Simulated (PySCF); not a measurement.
# `CC(C)(C)O`: ΔSCF against reference XPS values

The experiment to reproduce (core binding energies): C 1s of C2 292.16 eV [1]; O 1s of O5 538.26 eV [1]. Sources and the comparison follow the method.

C4H10O.
Z-matrix (Å and degrees, PBE0-D3(BJ)/def2-SVP geometry), rows numbered from 1:
```
C 
C   1  1.5277
C   2  1.5275  1  110.66
C   2  1.5217  1  110.68  3  -123.03
O   2  1.4189  1  109.67  3   121.19
H   1  1.1008  2  111.73  3    61.30
H   1  1.1001  2  110.09  3  -177.93
H   1  1.1029  2  110.64  3   -58.54
H   3  1.1001  2  110.10  1   178.05
H   3  1.1008  2  111.69  1   -61.22
H   3  1.1030  2  110.70  1    58.63
H   4  1.0998  2  111.15  1    62.53
H   4  1.0999  2  110.11  1   -58.05
H   4  1.1000  2  109.99  1  -176.96
H   5  0.9633  2  107.59  1   -60.78
```

The calculation used PySCF, delta-SCF UKS SCAN, pcX-2 on the ionised atom, pcseg-1 elsewhere, spin-free X2C. Vertical ΔSCF values, vacuum level as zero.

```json
{"atom": "C2", "environment": "carbinol carbon (C–OH)", "level": "C 1s", "this calculation (eV)": "292.05", "reference (eV)": "292.16", "difference (eV)": "-0.11", "source": "[1]"}
{"atom": "O5", "environment": "alcohol oxygen", "level": "O 1s", "this calculation (eV)": "538.32", "reference (eV)": "538.26", "difference (eV)": "+0.06", "source": "[1]"}
```

[1] measured, gas; Abu-samha, Wang, Carroll, Saethre, Boerve, Phys. Chem. Chem. Phys. 2026 (oxygen 1s photoelectron spectroscopy of gaseous alcohols) Note: vertical.

Question: How well does this level of theory reproduce the measurements here?

Answer: Over the 2 different measured values (2 distinct lines) the mean signed difference is -0.02 eV, the mean unsigned one 0.09 eV and the largest 0.11 eV. The calculation is vertical and has no vibrational structure, and measured positions depend on the energy calibration.

Question: What does the calculation give for the levels without a reference value here?

Answer: C1/C3/C4 C 1s 290.53 eV.

Lowest listed C 1s: C1/C3/C4, bonded to C and 3 H. Highest, 1.52 eV above it: C2, bonded to O and 3 C. Summing the Pauling electronegativity differences to the bonded atoms, each weighted by its formal bond order, gives -1.05 for the lowest site and +0.89 for the highest.

One atom of each set of topologically equivalent atoms was ionised and stands for the set; in this conformer not all members are related by symmetry, and their own values weren't computed. Geometry: PBE0-D3(BJ)/def2-SVP; no solvent, vibrations or thermal averaging.

On one thread, x86-64 server, no GPU (shared host), this took 18 s of wall time.
